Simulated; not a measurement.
# H₂Cl (doublet): one geometry, many settings at distance H1–H2 along a hydrogen transfer = 1.161 Å

What do other methods and options give for H₂Cl (doublet) at this geometry, and how long do they take?

Method: the settings change from run to run; program: unnamed code, Gaussian basis.

6 further runs of the same task are left out: 1 for a mislabelled method, 3 that didn't finish, 2 set aside as unsound or not needed.

### Step 1. The system

The geometry derives from fragments relaxed apart (PBE0/def2-TZVP) and kept rigid, so it is no stationary point. A hydrogen atom is moved between rigid fragments.

3 atoms, charge 0, spin multiplicity 2.

Atoms are counted from 1 here; the program's logs count them from 0.

Bond lengths: H2–Cl3 1.517 Å.

Geometry (Å):

```
H     0.0000    0.0000   -1.2797
H     0.0000    0.0000   -0.1187
Cl    0.0000    0.0000    1.3983
```

### Step 2. BCCD(T) on ROHF/6-31G*

The input, in.yaml:

```yaml
crystal:
  periodic: [false, false, false]
  atoms:
    - {symbol: H, position_ang: [0.000000, 0.000000, -1.279667]}
    - {symbol: H, position_ang: [0.000000, 0.000000, -0.118667]}
    - {symbol: Cl, position_ang: [0.000000, 0.000000, 1.398333]}
basis:
  gaussian: {orbitals: "6-31G*"}
magnetization: {spin_polarized: false, initial_magnetization: 1}
correlation: {method: bccd_t, electrons: all}
output: {forces: true}
```

Launch:

```
$ dft run in.yaml --threads 1 --pin off --events-out ev --progress --plain --max-ram 2393MiB
```

The log of the run:

```text
Functional definition: HF
  name "HF"
  cite "Fock, Z. Phys. 61, 126 (1930) doi:10.1007/BF01340294"
  parent pbe
  exchange = exact_x
  correlation = 0
228 factors; integrals over basis functions are off by at most 9.4e-4 eV
mean field evaluation 1: about -12530.6426 eV, gradient 1.1e1 eV
mean field evaluation 2: about -12530.6444 eV, gradient 1.1e1 eV
mean field evaluation 4: about -12531.3873 eV, gradient 1.5e0 eV
mean field evaluation 8: about -12531.4578 eV, gradient 9.4e-2 eV
mean field evaluation 16: about -12531.4321 eV, gradient 8.0e-1 eV
mean field evaluation 32: about -12531.0448 eV, gradient 4.7e0 eV
mean field evaluation 64: about -12529.4178 eV, gradient 3.8e-4 eV
mean field evaluation 96: about -12524.7730 eV, gradient 2.4e-4 eV
mean field -12531.45792707 eV, -460.5225846927 hartree, gradient 2.8e-6 eV, S^2 0.750000; 3 other end points of the search recorded, 0 dependent functions left out
determinant -12531.45792707 eV, -460.5225846927 hartree, with singles and doubles -12536.17017149 eV, -460.6957564809 hartree
determinant -12529.41776035 eV, -460.4476099487 hartree, with singles and doubles -12533.97506604 eV, -460.6150878434 hartree
reference -12531.45792707 eV, -460.5225846927 hartree; 10, 9 occupied and 13, 14 virtual orbitals, 228 factors
second order -4.08136507 eV of doubles, -0.07358880 eV of singles
cycle   1  -4.72274009 eV  change   -1.0e-2 eV  update   9.1e-3
cycle   2  -4.71943547 eV  change    3.3e-3 eV  update   4.8e-3
cycle   3  -4.71587512 eV  change    3.6e-3 eV  update   2.8e-3
cycle   4  -4.71554419 eV  change    3.3e-4 eV  update   1.0e-3
cycle   5  -4.71605155 eV  change   -5.1e-4 eV  update   3.5e-4
cycle   6  -4.71629205 eV  change   -2.4e-4 eV  update   1.7e-4
cycle   7  -4.71640733 eV  change   -1.2e-4 eV  update   6.4e-5
cycle   8  -4.71642278 eV  change   -1.5e-5 eV  update   1.8e-5
cycle   9  -4.71642340 eV  change   -6.2e-7 eV  update   4.7e-6
cycle  10  -4.71642358 eV  change   -1.9e-7 eV  update   1.5e-6
perturbative correction -0.08750372 eV, -0.0032157026 hartree
the calculation of the forces begins
Total energy: -12536.26185438 eV, -460.6991257649 hartree
Atom 0 at     0.000000     0.000000    -1.279667 Å, force     0.000000    -0.000000     0.547254 eV/Å
Atom 1 at     0.000000     0.000000    -0.118667 Å, force    -0.000000     0.000000     1.056262 eV/Å
Atom 2 at     0.000000     0.000000     1.398333 Å, force    -0.000000    -0.000000    -1.603516 eV/Å
Dipole moment:     0.000000     0.000000    -0.347229 e Å
```

It took 1 s on 1 thread of Intel Xeon 6975P-C, shared host.

From the report: correlation -4.8039 eV; largest double amplitude 0.10.

### Step 3. CCSDT on ROHF/STO-3G

Edit in.yaml of step 2 so:

```diff
@@ -7,5 +7,5 @@
 basis:
-  gaussian: {orbitals: "6-31G*"}
+  gaussian: {orbitals: STO-3G}
 magnetization: {spin_polarized: false, initial_magnetization: 1}
-correlation: {method: bccd_t, electrons: all}
-output: {forces: true}
+correlation: {method: ccsdt, electrons: valence, diis_vectors: 12}
+scf: {lower_state_search: off}
```

The command is unchanged.

The log of the run:

```text
Functional definition: HF
  name "HF"
  cite "Fock, Z. Phys. 61, 126 (1930) doi:10.1007/BF01340294"
  parent pbe
  exchange = exact_x
  correlation = 0
these checks for a lower state are left out or cut short: stability, starts, cluster_reference, orbital_swaps, neighbouring_geometries, increment
158 factors; integrals over basis functions are off by at most 5.3e-8 eV
mean field evaluation 1: about -12395.9848 eV, gradient 9.8e0 eV
mean field evaluation 2: about -12395.9956 eV, gradient 9.8e0 eV
mean field evaluation 4: about -12396.9529 eV, gradient 1.1e0 eV
mean field evaluation 8: about -12396.9896 eV, gradient 4.6e-4 eV
mean field -12396.98956118 eV, -455.5809633922 hartree, gradient 7.6e-7 eV, S^2 0.750000; 0 other end points of the search recorded, 0 dependent functions left out
5 core orbitals not correlated: weight in the atoms' cores, before any rotation towards them, 1.000 or more for the frozen orbitals, at most 0.000 for the correlated occupied ones
reference -12396.98956118 eV, -455.5809633922 hartree; 5, 4 occupied and 1, 2 virtual orbitals, 158 factors
second order -0.47440352 eV of doubles, -0.08906195 eV of singles
cycle   1  -0.77810408 eV  change   -2.1e-1 eV  update   5.6e-2
cycle   2  -0.97140374 eV  change   -1.9e-1 eV  update   3.2e-2
cycle   3  -0.98416122 eV  change   -1.3e-2 eV  update   1.3e-2
cycle   4  -0.99927476 eV  change   -1.5e-2 eV  update   5.0e-3
cycle   5  -1.00501025 eV  change   -5.7e-3 eV  update   1.2e-3
cycle   6  -1.00447212 eV  change    5.4e-4 eV  update   2.5e-4
cycle   7  -1.00478984 eV  change   -3.2e-4 eV  update   8.4e-5
cycle   8  -1.00487291 eV  change   -8.3e-5 eV  update   2.7e-5
cycle   9  -1.00482001 eV  change    5.3e-5 eV  update   8.5e-6
cycle  10  -1.00483634 eV  change   -1.6e-5 eV  update   2.2e-6
cycle  11  -1.00483450 eV  change    1.8e-6 eV  update   3.2e-7
cycle  12  -1.00483442 eV  change    8.0e-8 eV  update   4.8e-8
Total energy: -12397.99439561 eV, -455.6178903762 hartree
Checks for a lower state left out: stability, starts, cluster_reference, orbital_swaps, neighbouring_geometries, increment
```

Run time: 0.18 s. Hardware: 1 thread of Intel Xeon 6975P-C, shared host.

From the report: correlation -1.0048 eV; T1 0.037; largest double amplitude 0.15.

### Step 4. BCCD(T) on ROHF/6-31G*

Edit in.yaml of step 3 so:

```diff
@@ -7,5 +7,6 @@
 basis:
-  gaussian: {orbitals: STO-3G}
+  gaussian: {orbitals: "6-31G*"}
 magnetization: {spin_polarized: false, initial_magnetization: 1}
-correlation: {method: ccsdt, electrons: valence, diis_vectors: 12}
+correlation: {method: bccd_t, electrons: all}
+accuracy: high
 scf: {lower_state_search: off}
```

The command is unchanged.

The log of the run:

```text
Functional definition: HF
  name "HF"
  cite "Fock, Z. Phys. 61, 126 (1930) doi:10.1007/BF01340294"
  parent pbe
  exchange = exact_x
  correlation = 0
these checks for a lower state are left out or cut short: stability, starts, cluster_reference, orbital_swaps, neighbouring_geometries, increment
380 factors; integrals over basis functions are off by at most 3.1e-9 eV
mean field evaluation 1: about -12530.6344 eV, gradient 1.1e1 eV
mean field evaluation 2: about -12530.6433 eV, gradient 1.1e1 eV
mean field evaluation 4: about -12531.3871 eV, gradient 1.5e0 eV
mean field evaluation 8: about -12531.4545 eV, gradient 4.0e-1 eV
mean field evaluation 16: about -12531.4580 eV, gradient 7.2e-8 eV
mean field -12531.45796904 eV, -460.5225862348 hartree, gradient 7.2e-8 eV, S^2 0.750000; 0 other end points of the search recorded, 0 dependent functions left out
reference -12531.45796904 eV, -460.5225862348 hartree; 10, 9 occupied and 13, 14 virtual orbitals, 380 factors
second order -4.08139436 eV of doubles, -0.07358879 eV of singles
cycle   1  -4.54687308 eV  change   -3.9e-1 eV  update   4.9e-2
cycle   2  -4.70048027 eV  change   -1.5e-1 eV  update   2.7e-2
cycle   3  -4.71778303 eV  change   -1.7e-2 eV  update   1.5e-2
cycle   4  -4.71651932 eV  change    1.3e-3 eV  update   7.8e-3
cycle   5  -4.71619821 eV  change    3.2e-4 eV  update   2.4e-3
cycle   6  -4.71626457 eV  change   -6.6e-5 eV  update   4.8e-4
cycle   7  -4.71642672 eV  change   -1.6e-4 eV  update   1.0e-4
cycle   8  -4.71643553 eV  change   -8.8e-6 eV  update   3.2e-5
cycle   9  -4.71642737 eV  change    8.2e-6 eV  update   9.5e-6
cycle  10  -4.71643491 eV  change   -7.5e-6 eV  update   3.5e-6
cycle  11  -4.71643733 eV  change   -2.4e-6 eV  update   1.6e-6
cycle  12  -4.71643809 eV  change   -7.6e-7 eV  update   5.2e-7
cycle  13  -4.71643822 eV  change   -1.3e-7 eV  update   1.7e-7
cycle  14  -4.71643817 eV  change    5.8e-8 eV  update   5.6e-8
cycle  15  -4.71643819 eV  change   -2.8e-8 eV  update   2.7e-8
cycle  16  -4.71643825 eV  change   -6.0e-8 eV  update   2.6e-8
cycle  17  -4.71643810 eV  change    1.5e-7 eV  update   7.4e-8
cycle  18  -4.71643804 eV  change    6.1e-8 eV  update   3.1e-8
cycle  19  -4.71643802 eV  change    2.2e-8 eV  update   1.1e-8
cycle  20  -4.71643802 eV  change    6.1e-9 eV  update   4.5e-9
cycle  21  -4.71643801 eV  change    3.6e-9 eV  update   1.8e-9
cycle  22  -4.71643801 eV  change   2.6e-10 eV  update  6.8e-10
perturbative correction -0.08750416 eV, -0.0032157187 hartree
Total energy: -12536.26191121 eV, -460.6991278535 hartree
Checks for a lower state left out: stability, starts, cluster_reference, orbital_swaps, neighbouring_geometries, increment
```

Wall time 0.63 s (1 thread of Intel Xeon 6975P-C, shared host).

From the report: correlation -4.8039 eV; largest double amplitude 0.10.

### Step 5. BCCD(T) on UHF/cc-pVDZ

The input, in.yaml:

```yaml
crystal:
  periodic: [false, false, false]
  atoms:
    - {symbol: H, position_ang: [0.000000, 0.000000, -1.279667]}
    - {symbol: H, position_ang: [0.000000, 0.000000, -0.118667]}
    - {symbol: Cl, position_ang: [0.000000, 0.000000, 1.398333]}
basis:
  gaussian: {orbitals: cc-pVDZ}
magnetization: {spin_polarized: true, initial_magnetization: 1}
correlation: {method: bccd_t, electrons: outside_noble_gas}
output: {forces: true}
```

Same command.

The log of the run:

```text
Functional definition: HF
  name "HF"
  cite "Fock, Z. Phys. 61, 126 (1930) doi:10.1007/BF01340294"
  parent pbe
  exchange = exact_x
  correlation = 0
282 factors; integrals over basis functions are off by at most 1.5e-3 eV
mean field evaluation 1: about -12531.5762 eV, gradient 8.9e0 eV
mean field evaluation 2: about -12531.5874 eV, gradient 8.9e0 eV
mean field evaluation 4: about -12532.4780 eV, gradient 1.9e0 eV
mean field evaluation 8: about -12532.5476 eV, gradient 2.8e-4 eV
mean field evaluation 16: about -12532.4710 eV, gradient 1.9e0 eV
mean field evaluation 32: about -12530.3948 eV, gradient 1.3e-3 eV
mean field evaluation 64: about -12530.3744 eV, gradient 1.6e-1 eV
mean field -12532.54760844 eV, -460.5626297441 hartree, gradient 2.5e-6 eV, S^2 0.798139; 1 other end points of the search recorded, 0 dependent functions left out
determinant -12532.54760844 eV, -460.5626297441 hartree, with singles and doubles -12537.23212737 eV, -460.7347826398 hartree
determinant -12530.39478141 eV, -460.4835148103 hartree, with singles and doubles -12535.12893095 eV, -460.6574915970 hartree
5 core orbitals not correlated: weight in the atoms' cores, before any rotation towards them, 1.000 or more for the frozen orbitals, at most 0.000 for the correlated occupied ones
reference -12532.54760844 eV, -460.5626297441 hartree; 5, 4 occupied and 18, 19 virtual orbitals, 282 factors
second order -4.10019785 eV of doubles, -0.00000000 eV of singles
cycle   1  -4.68280636 eV  change    1.7e-3 eV  update   3.8e-3
cycle   2  -4.68215800 eV  change    6.5e-4 eV  update   1.5e-3
cycle   3  -4.68211723 eV  change    4.1e-5 eV  update   6.5e-4
cycle   4  -4.68244077 eV  change   -3.2e-4 eV  update   2.5e-4
cycle   5  -4.68267620 eV  change   -2.4e-4 eV  update   1.2e-4
cycle   6  -4.68275872 eV  change   -8.3e-5 eV  update   6.2e-5
cycle   7  -4.68277310 eV  change   -1.4e-5 eV  update   2.7e-5
cycle   8  -4.68276454 eV  change    8.6e-6 eV  update   1.1e-5
cycle   9  -4.68276153 eV  change    3.0e-6 eV  update   2.5e-6
cycle  10  -4.68276104 eV  change    4.9e-7 eV  update   6.7e-7
perturbative correction -0.08447573 eV, -0.0031044258 hartree
the calculation of the forces begins
Total energy: -12537.31484520 eV, -460.7378224640 hartree
Atom 0 at     0.000000     0.000000    -1.279667 Å, force    -0.000000     0.000000     0.744914 eV/Å
Atom 1 at     0.000000     0.000000    -0.118667 Å, force     0.000000     0.000000     1.138165 eV/Å
Atom 2 at     0.000000     0.000000     1.398333 Å, force     0.000000    -0.000000    -1.883079 eV/Å
Dipole moment:    -0.000000    -0.000000    -0.344476 e Å
```

Run time: 0.72 s. Hardware: 1 thread of Intel Xeon 6975P-C, shared host.

From the report: ⟨S²⟩ of the determinant 0.798 (pure doublet: 0.75); correlation -4.7672 eV; largest double amplitude 0.09.

### Step 6. CISD/pcseg-2

The input, in.yaml:

```yaml
crystal:
  periodic: [false, false, false]
  atoms:
    - {symbol: H, position_ang: [0.000000, 0.000000, -1.279667]}
    - {symbol: H, position_ang: [0.000000, 0.000000, -0.118667]}
    - {symbol: Cl, position_ang: [0.000000, 0.000000, 1.398333]}
basis:
  gaussian: {orbitals: pcseg-2, point_charges: [{charge: -0.50, position_ang: [4.643, -0.622, 0.285]}]}
magnetization: {spin_polarized: false, initial_magnetization: 1}
correlation: {active_space: {ras: {orbitals: [4, 1, 52], electrons: 9, max_holes: 2, max_particles: 2}, fixed_orbitals: true}}
```

The command is unchanged.

The log of the run:

```text
Functional definition: HF
  name "HF"
  cite "Fock, Z. Phys. 61, 126 (1930) doi:10.1007/BF01340294"
  parent pbe
  exchange = exact_x
  correlation = 0
366 factors; integrals over basis functions are off by at most 1.2e-3 eV
mean field evaluation 1: about -12531.7680 eV, gradient 1.0e1 eV
mean field evaluation 2: about -12531.7688 eV, gradient 1.0e1 eV
mean field evaluation 4: about -12532.5173 eV, gradient 1.8e0 eV
mean field evaluation 8: about -12532.6144 eV, gradient 9.9e-2 eV
mean field evaluation 16: about -12530.7830 eV, gradient 3.1e0 eV
mean field -12532.61448970 eV, -460.5650875853 hartree, gradient 1.7e-6 eV, S^2 0.750000; 3 other end points of the search recorded, 0 dependent functions left out
reference -12532.61448970 eV, -460.5650875853 hartree; 10, 9 occupied and 52, 53 virtual orbitals, 366 factors
state -12538.51918476 eV, -460.7820811262 hartree
Total energy: -12538.51918476 eV, -460.7820811262 hartree
```

Wall time 3.1 s (1 thread of Intel Xeon 6975P-C, shared host).

From the report: 114,561 determinants.

### Step 7. MRCISD+Q(3,3)/def2-SVP

The input, in.yaml:

```yaml
crystal:
  periodic: [false, false, false]
  atoms:
    - {symbol: H, position_ang: [0.000000, 0.000000, -1.279667]}
    - {symbol: H, position_ang: [0.000000, 0.000000, -0.118667]}
    - {symbol: Cl, position_ang: [0.000000, 0.000000, 1.398333]}
basis:
  gaussian: {orbitals: def2-SVP}
magnetization: {spin_polarized: false, initial_magnetization: 1}
hamiltonian: {pseudopotentials: {relativity: none}}
correlation: {method: fic_mrcisd_q, electrons: valence, active_space: {window: {electrons: 3, orbitals: 3}}}
accuracy: high
```

Same command.

The log of the run:

```text
Functional definition: HF
  name "HF"
  cite "Fock, Z. Phys. 61, 126 (1930) doi:10.1007/BF01340294"
  parent pbe
  exchange = exact_x
  correlation = 0
440 factors; integrals over basis functions are off by at most 4.1e-9 eV
mean field evaluation 1: about -12527.3903 eV, gradient 1.0e1 eV
mean field evaluation 2: about -12527.3969 eV, gradient 1.0e1 eV
mean field evaluation 4: about -12528.0974 eV, gradient 1.6e0 eV
mean field evaluation 8: about -12528.1771 eV, gradient 7.5e-2 eV
mean field evaluation 16: about -12528.1771 eV, gradient 1.4e-8 eV
mean field evaluation 32: about -12526.7703 eV, gradient 2.2e0 eV
mean field -12528.17712917 eV, -460.4020175935 hartree, gradient 1.4e-8 eV, S^2 0.750000; 3 other end points of the search recorded, 0 dependent functions left out
reference -12528.17712917 eV, -460.4020175935 hartree; 10, 9 occupied and 18, 19 virtual orbitals, 440 factors
state -12528.92064708 eV, -460.4293413729 hartree
contracted CI cycle   1: correlation 0.00000000 eV, 0.0000000000 hartree, residual 1.76e1 eV
contracted CI cycle   2: correlation -3.90236618 eV, -0.1434093120 hartree, residual 2.18e0 eV
contracted CI cycle   3: correlation -3.97312318 eV, -0.1460095836 hartree, residual 4.94e-1 eV
contracted CI cycle   4: correlation -3.97698687 eV, -0.1461515719 hartree, residual 1.25e-1 eV
contracted CI cycle   5: correlation -3.97725713 eV, -0.1461615038 hartree, residual 4.70e-2 eV
contracted CI cycle   6: correlation -3.97729658 eV, -0.1461629534 hartree, residual 1.77e-2 eV
contracted CI cycle   7: correlation -3.97730127 eV, -0.1461631259 hartree, residual 5.23e-3 eV
contracted CI cycle   8: correlation -3.97730170 eV, -0.1461631417 hartree, residual 1.37e-3 eV
contracted CI cycle   9: correlation -3.97730173 eV, -0.1461631427 hartree, residual 3.54e-4 eV
contracted CI cycle  10: correlation -3.97730173 eV, -0.1461631428 hartree, residual 9.78e-5 eV
contracted CI cycle  11: correlation -3.97730173 eV, -0.1461631428 hartree, residual 2.68e-5 eV
contracted CI cycle  12: correlation -3.97730173 eV, -0.1461631428 hartree, residual 6.11e-6 eV
state -12528.92064708 eV, -460.4293413729 hartree; corrected -12533.11408526 eV, -460.5834473836 hartree
Total energy: -12533.11408526 eV, -460.5834473836 hartree
```

Run time: 0.48 s. Hardware: 1 thread of Intel Xeon 6975P-C, shared host.

From the report: 9 determinants; active occupations 1.95, 1.00, 0.05.

### Step 8. The runs in one table

```csv
level,correlated,functions,energy (eV),time
BCCD(T) on ROHF/6-31G*,all,23,-12536.2619,1 s
CCSDT on ROHF/STO-3G,valence,11,-12397.9944,0.18 s
BCCD(T) on ROHF/6-31G*,all,23,-12536.2619,0.63 s
BCCD(T) on UHF/cc-pVDZ,outside noble gas,28,-12537.3148,0.72 s
CISD/pcseg-2 (beside a point charge),outside noble gas,62,-12538.5192,3.1 s
"MRCISD+Q(3,3)/def2-SVP",valence,28,-12533.1141,0.48 s
```

### Step 9. Results

| quantity | value |
| --- | --- |
| runs | 6 |
| quickest | CCSDT on ROHF/STO-3G, 0.18 s |
| slowest | CISD/pcseg-2 (beside a point charge), 3.1 s |

Total energies in different bases, with other cores or another treatment of relativity can't be set against each other. CISD/pcseg-2 (beside a point charge) took 17 times as long as CCSDT on ROHF/STO-3G; the jobs differ in more than the method.
